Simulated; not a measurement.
# BSiNH+ (triplet): trial inputs and their diagnosis

1 input is run for BSiNH+ (triplet) as typed; the log has to tell whether the result can be used and what must change.

Computed with an electronic-structure code, Gaussian basis. Level: the settings change from run to run.

19 further runs of the same task are left out: 6 that didn't finish, 13 set aside as unsound or not needed.

### 1 What is computed

The geometry is a PBE0/def2-TZVP stationary point (not a proven minimum) of the parent state, kept for this charge and spin.

4 atoms, charge 1, spin multiplicity 3.

Atoms are counted from 1 here; the program's logs count them from 0.

Bond lengths: B1–Si2 2.112 Å, Si2–N3 1.551 Å, N3–H4 0.998 Å. Angles: B1–Si2–N3 121.5°, Si2–N3–H4 175.3°.

### 2 Try 1

The input, in.yaml:

```yaml
crystal:
  periodic: [false, false, false]
  atoms:
    - {symbol: B, position_ang: [0.000000, -0.556516, 1.882798]}
    - {symbol: Si, position_ang: [0.000000, 0.426125, 0.012979]}
    - {symbol: N, position_ang: [0.000000, -0.366966, -1.319729]}
    - {symbol: H, position_ang: [0.000000, -0.805058, -2.216804]}
basis:
  gaussian: {orbitals: STO-3G}
total_charge: 1
magnetization: {spin_polarized: false, initial_magnetization: 2}
correlation: {method: fic_mrcisd_q, electrons: all, active_space: {window: {electrons: 2, orbitals: 1}}}
scf: {lower_state_search: off}
```

Run with:

```console
$ dft run in.yaml --threads 1 --pin off --events-out ev --progress --plain --max-ram 2393MiB
```

Standard output:

```text
Functional definition: HF
  name "HF"
  cite "Fock, Z. Phys. 61, 126 (1930) doi:10.1007/BF01340294"
  parent pbe
  exchange = exact_x
  correlation = 0
these checks for a lower state are left out or cut short: stability, starts, cluster_reference, orbital_swaps, neighbouring_geometries, increment
235 factors; integrals over basis functions are off by at most 3.5e-5 eV
mean field evaluation 1: about -9889.2519 eV, gradient 4.2e1 eV
mean field evaluation 2: about -9889.2776 eV, gradient 4.2e1 eV
mean field evaluation 4: about -9898.5465 eV, gradient 1.1e1 eV
mean field evaluation 8: about -9900.8899 eV, gradient 2.0e0 eV
mean field evaluation 16: about -9900.9382 eV, gradient 2.8e-2 eV
mean field -9900.93820343 eV, -363.8527678790 hartree, gradient 2.1e-6 eV, S^2 2.000000; 0 other end points of the search recorded, 0 dependent functions left out
reference -9900.93820343 eV, -363.8527678790 hartree; 14, 12 occupied and 6, 8 virtual orbitals, 235 factors
Error: 2 electrons in 1 orbitals form no window around the highest filled level of the reference
```

Wall time 0.09 s (1 thread of Intel Xeon 6975P-C, shared host).

**Diagnosis.** The run stopped with an error. The active window can't be built from these electrons and orbitals. Cure: choose counts that fit the spin, the electrons and the basis.

### 3 How the runs ended

```csv
try,level,ended,cause,time
1,"MRCISD+Q(2,1)/STO-3G",stopped by an error,the active window can't be built from these electrons and orbitals,0.09 s
```

1 stopped by an error.
